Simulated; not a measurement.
## GeS, first-principles data

GeS:
```xyz
8
Lattice="10.1926 0.0000 0.0000 0.0000 3.6421 0.0000 0.0000 0.0000 4.0903" Properties=species:S:1:pos:R:3 pbc="T T T"
Ge     1.2097     0.9105     0.4858
Ge     3.8866     2.7316     2.5310
Ge     8.9828     2.7316     3.6044
Ge     6.3060     0.9105     1.5593
S      8.6935     0.9105     2.0181
S      6.5953     2.7316     4.0633
S      1.4990     2.7316     2.0721
S      3.5972     0.9105     0.0270
```

Space group Pnma (No. 62); conventional cell a = 10.193 Å, b = 3.642 Å, c = 4.090 Å, α = β = γ = 90.00°.

Method: the unnamed program at the LDA level (PAW). The cell and atoms are relaxed at this level. Other levels are named where they apply.

Cell and energy:

```json
{
 "volume_per_atom": "18.98 Å³",
 "density": "4.58 g/cm³",
 "Formation energy from the elements (no fitted shifts)": "-0.32 eV/atom"
}
```

Electronic structure:

```json
{
  "band_gap": "0.70 eV (indirect)",
  "valence_band_maximum": "on the Γ–Z line, 62 % of the way from Γ (k = 0.000, 0.000, 0.310 in fractions of the reciprocal vectors)",
  "conduction_band_minimum": "on the Γ–Z line, 10 % of the way from Γ (k = 0.000, 0.000, -0.052 in fractions of the reciprocal vectors) (2 equivalent valleys)",
  "smallest_direct_gap_on_the_standard_path": "1.01 eV",
  "electron_effective_mass": "0.070, 0.99, 3.9 mₑ (principal values)",
  "Electron effective mass with spin–orbit coupling": "0.070, 0.99, 3.4 mₑ (principal values)",
  "hole_effective_mass": "0.20, 0.35, 0.88 mₑ (principal values)",
  "Hole effective mass with spin–orbit coupling": "0.20, 0.35, 0.88 mₑ (principal values)",
  "HSE06 gap on the LDA cell": "1.24 eV",
  "Gap with spin–orbit coupling": "0.69 eV"
}
```

Mechanics:

```json
{
  "Bulk modulus (Birch–Murnaghan fit)": "42.3 GPa",
  "Pressure derivative B′": "7.2",
  "Elastic constants (relaxed ions, GPa)": "C11 = 86.4, C22 = 121, C33 = 54.9, C12 = 18.3, C13 = 21.4, C23 = 47.8, C44 = 59.4, C55 = 33.7, C66 = 31.5",
  "mechanical_stability": "stable (all eigenvalues of C positive)",
  "hill_bulk_and_shear_moduli": "45.8 and 32.7 GPa",
  "Young's modulus": "79.2 GPa",
  "Poisson's ratio": "0.21",
  "debye_temperature_from_the_elastic_constants": "330 K"
}
```

Charges:

```json
{
  "bader_charges": "Ge +0.79, S -0.79 e"
}
```

Measured values beside these (the calculation is for a static lattice, so differences also hold thermal and zero-point effects unless the basis says static lattice):

```tsv
quantity	measured	LDA	basis and source
gap (eV)	1.65	0.70 (0.69 with spin–orbit coupling); HSE06 1.24	room temperature; as given in M. J. van Setten, M. Giantomassi, X. Gonze et al., Physical review. B. (2017), arXiv:1709.07349
```

The cell was relaxed with LDA under the symmetry of its start. A crystal of weakly bound layers computed without a dispersion correction: the cell and the soft elastic constants depend strongly on that. The references are the lowest solids computed at this level, not always the standard phases. Scalar-relativistic: spin–orbit coupling is off unless named, which matters more the heavier the elements.

Potentials: the later of the program's two PAW sets.
